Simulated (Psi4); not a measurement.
# C2H4O (acetaldehyde): HSE06/def2-SVPD

What is the vertical electron affinity of C2H4O (acetaldehyde) at HSE06/def2-SVPD? 

The results are computed with Psi4 1.11.

**What was measured.**

From NIST CCCBDB, for the gas: dipole moment 2.69 D.

How close the calculation comes is told below.

## Step 1: Starting point

The species is C2H4O (7 atoms), meant as a singlet with charge 0. As SMILES, `CC=O`. Geometry: relaxed at PBE0-D4/def2-TZVP.

Bond lengths: C1–C2 1.494 Å, C2–O3 1.200 Å, C1–H4 1.095 Å, C1–H5 1.089 Å, C1–H6 1.095 Å, C2–H7 1.113 Å. Angles: C1–C2–O3 124.8°, C1–C2–H7 115.0°, O3–C2–H7 120.2°, C2–C1–H4 109.4°, C2–C1–H5 110.9°, C2–C1–H6 109.4°, H4–C1–H5 110.2°, H4–C1–H6 106.5°, H5–C1–H6 110.2°.

## Step 2: Energy and forces at HSE06/def2-SVPD

File calc.in:

```
memory 2.2 GB

molecule {
  C
  C 1 1.494248
  O 2 1.199862 1 124.75083
  H 1 1.094641 2 109.40858 3 121.81786
  H 1 1.089023 4 110.221 2 122.25483
  H 1 1.094632 5 110.22213 4 -117.31307
  H 2 1.112725 3 120.2211 1 -179.99904
  symmetry c1
  no_reorient
  no_com
}

set puream true
set e_convergence 1e-09
set d_convergence 1e-08
set scf_type pk
set dft_radial_points 99
set dft_spherical_points 590

E, wfn = gradient('hse06/def2-SVPD', return_wfn=True)
oeprop(wfn, 'MULLIKEN_CHARGES', 'DIPOLE', 'QUADRUPOLE')
```

Command:

```
$ psi4 calc.in calc.out -n 1
```

calc.out:

```text
[...]
  Running in c1 symmetry.
[...]
  Nuclear repulsion =   69.998185879782767
[...]
  Multiplicity = 1
[...]
  Nalpha       = 12
  Nbeta        = 12
[...]
    Number of basis functions: 95
[...]
   @RKS iter   1:  -153.33528661011331   -2.50368e-01   7.24239e-03 DIIS/ADIIS
[...]
   @RKS iter  11:  -153.56164358332293   -1.86731e-11   3.16305e-09 DIIS
[...]
    Orbital Energies [Eh]
    ---------------------
    Doubly Occupied:
       1A    -19.209069     2A    -10.318364     3A    -10.234702
       4A     -1.062075     5A     -0.761704     6A     -0.582590
       7A     -0.487673     8A     -0.452402     9A     -0.446353
      10A     -0.402540    11A     -0.373983    12A     -0.263709
[...]
  @RKS Final Energy:  -153.56164358332293
   => Energetics <=
    Nuclear Repulsion Energy =             69.9981858797827670
    One-Electron Energy =                -346.3355584946208410
    Two-Electron Energy =                 138.8567568520464306
    DFT Exchange-Correlation Energy =     -16.0810278205313288
    Empirical Dispersion Energy =           0.0000000000000000
    VV10 Nonlocal Energy =                  0.0000000000000000
    Total Energy =                       -153.5616435833229332
[...]
  -Total Gradient:
     Atom            X                  Y                   Z
    ------   -----------------  -----------------  -----------------
       1        0.000004306585     0.000440229875    -0.003164665190
       2       -0.000000160931    -0.001564937849     0.004533588820
       3        0.000000341474     0.005317073178    -0.003977891491
       4        0.003537915176    -0.002381933816     0.001542782830
       5       -0.000000703283     0.004431247070     0.001696847235
       6       -0.003542287020    -0.002384109168     0.001546736204
       7        0.000000592621    -0.003843771956    -0.002183356497
[...]
 Multipole Moments:
 ------------------------------------------------------------------------------------
     Multipole            Electronic (a.u.)      Nuclear  (a.u.)        Total (a.u.)
 ------------------------------------------------------------------------------------
 L = 1.  Multiply by 2.5417464519 to convert [e a0] to [Debye]
 Dipole X            :         -0.0000094            0.0000083           -0.0000011
 Dipole Y            :         -1.4498940            2.2596124            0.8097184
 Dipole Z            :          2.9565203           -3.7676979           -0.8111776
 Magnitude           :                                                    1.1461470
 L = 2.  Multiply by 1.3450342976 to convert [e a0^2] to [Debye ang]
 Quadrupole XX       :        -18.8540922            5.4965558          -13.3575365
 Quadrupole XY       :         -0.0000671            0.0000715            0.0000044
[...]
  Mulliken Charges: (a.u.)
   Center  Symbol    Alpha    Beta     Spin     Total
       1     C     2.90737  2.90737  0.00000  0.18525
       2     C     2.95898  2.95898  0.00000  0.08203
       3     O     4.18149  4.18149  0.00000 -0.36298
       4     H     0.44957  0.44957  0.00000  0.10085
       5     H     0.49742  0.49742  0.00000  0.00517
       6     H     0.44958  0.44958  0.00000  0.10084
       7     H     0.55558  0.55558  0.00000 -0.11116
   Total alpha = 12.00000, Total beta = 12.00000, Total charge =  0.00000
    Psi4 run time: 0:00:30.70
```

It took 32 s on 1 thread of Intel Xeon 6975P-C (Granite Rapids), shared host; peak memory 0.97 GiB.

## Step 3: The doublet anion: the energy at UHSE06/def2-SVPD

File input.inp:

```
memory 2200 mb

molecule mol {
  -1 2
  C
  C 1 R2
  O 2 R3 1 A3
  H 1 R4 2 A4 3 D4
  H 1 R5 4 A5 2 D5
  H 1 R6 5 A6 4 D6
  H 2 R7 3 A7 1 D7

  R2 = 1.494248
  R3 = 1.199862
  A3 = 124.75083
  R4 = 1.094641
  A4 = 109.40858
  D4 = 121.81786
  R5 = 1.089023
  A5 = 110.221
  D5 = 122.25483
  R6 = 1.094632
  A6 = 110.22213
  D6 = -117.31307
  R7 = 1.112725
  A7 = 120.2211
  D7 = -179.99904
  symmetry c1
  no_reorient
  no_com
}

set basis def2-SVPD
set reference uks
set puream true
set e_convergence 1e-09
set d_convergence 1e-08
set scf_type pk
set dft_radial_points 99
set dft_spherical_points 590
set maxiter 100

E, wfn = energy("hse06", return_wfn=True)
oeprop(wfn, "MULLIKEN_CHARGES", "LOWDIN_CHARGES", "MAYER_INDICES", title="HSE06")
```

Command:

```
$ psi4 -i input.inp -o input.out -n 1
```

input.out (excerpt; [...] marks lines left out):

```text
[...]
  Running in c1 symmetry.
[...]
  Nuclear repulsion =   69.998185879782767
[...]
  Multiplicity = 2
[...]
  Nalpha       = 13
  Nbeta        = 12
[...]
    Number of basis functions: 95
[...]
   @UKS iter   1:  -153.06055403259560    2.43645e-02   9.54894e-03 DIIS/ADIIS
[...]
   @UKS iter  14:  -153.50452905775307   -1.27613e-11   4.39325e-09 DIIS
[...]
   @S^2 Observed:                7.546621466E-01
[...]
  @UKS Final Energy:  -153.50452905775307
   => Energetics <=
    Nuclear Repulsion Energy =             69.9981858797827670
    One-Electron Energy =                -352.7747535050798433
    Two-Electron Energy =                 145.5975178964527288
    DFT Exchange-Correlation Energy =     -16.3254793289087630
    Empirical Dispersion Energy =           0.0000000000000000
    VV10 Nonlocal Energy =                  0.0000000000000000
    Total Energy =                       -153.5045290577530750
[...]
 Multipole Moments:
 ------------------------------------------------------------------------------------
     Multipole            Electronic (a.u.)      Nuclear  (a.u.)        Total (a.u.)
 ------------------------------------------------------------------------------------
 L = 1.  Multiply by 2.5417464519 to convert [e a0] to [Debye]
 Dipole X            :          0.0000508            0.0000083            0.0000591
 Dipole Y            :         -1.9432814            2.2596124            0.3163310
 Dipole Z            :          2.9411103           -3.7676979           -0.8265876
 Magnitude           :                                                    0.8850493
[...]
  Mulliken Charges: (a.u.)
   Center  Symbol    Alpha    Beta     Spin     Total
       1     C     2.83514  2.93961 -0.10447  0.22525
       2     C     3.51547  2.78393  0.73154 -0.29940
       3     O     4.40802  4.15588  0.25215 -0.56390
       4     H     0.54871  0.48137  0.06735 -0.03008
       5     H     0.52230  0.52217  0.00013 -0.04447
       6     H     0.54870  0.48138  0.06732 -0.03008
       7     H     0.62165  0.63566 -0.01400 -0.25731
   Total alpha = 13.00000, Total beta = 12.00000, Total charge = -1.00000
  Lowdin Charges: (a.u.)
[...]
```

Run time: 43 s. Hardware: 1 thread of Intel Xeon 6975P-C (Granite Rapids), shared host; peak memory 0.98 GiB.

## Step 4: Summary of results

Level: HSE06/def2-SVPD.

```
                                         quantity          value
                      singlet C2H4O: total energy  -153.56164 Eh
                     singlet C2H4O: dipole moment         2.91 D
                       singlet C2H4O: HOMO energy       -7.18 eV
                       singlet C2H4O: LUMO energy       -1.17 eV
                     singlet C2H4O: HOMO–LUMO gap        6.00 eV
          singlet C2H4O: largest force on an atom     0.341 eV/Å
                      doublet anion: total energy  -153.50453 Eh
doublet anion: HOMO energy (highest over α and β)        4.22 eV
 doublet anion: LUMO energy (lowest over α and β)        4.88 eV
                              doublet anion: ⟨S²⟩          0.755
vertical electron affinity (to the doublet anion)      -1.554 eV
```

The anion lies 1.55 eV (150 kJ/mol) above the neutral: the electron isn't bound at this level, and such a value depends on the basis. The largest force (singlet C2H4O) is 0.34 eV/Å: the shape isn't a stationary point for this species at this level. Mulliken charges (singlet C2H4O) run from -0.36 on O3 to +0.19 on C1; in a basis this large or diffuse they mean little. At HSE06/def2-SVPD: The measured dipole moment is 2.69 D (NIST CCCBDB); the computed value is 0.22 D (8 %) too high. Mulliken charges (doublet anion) run from -0.56 on O3 to +0.23 on C1; in a basis this large or diffuse they mean little. The HOMO (doublet anion) lies at positive energy, 4.22 eV; only total energies tell whether the electron is bound.
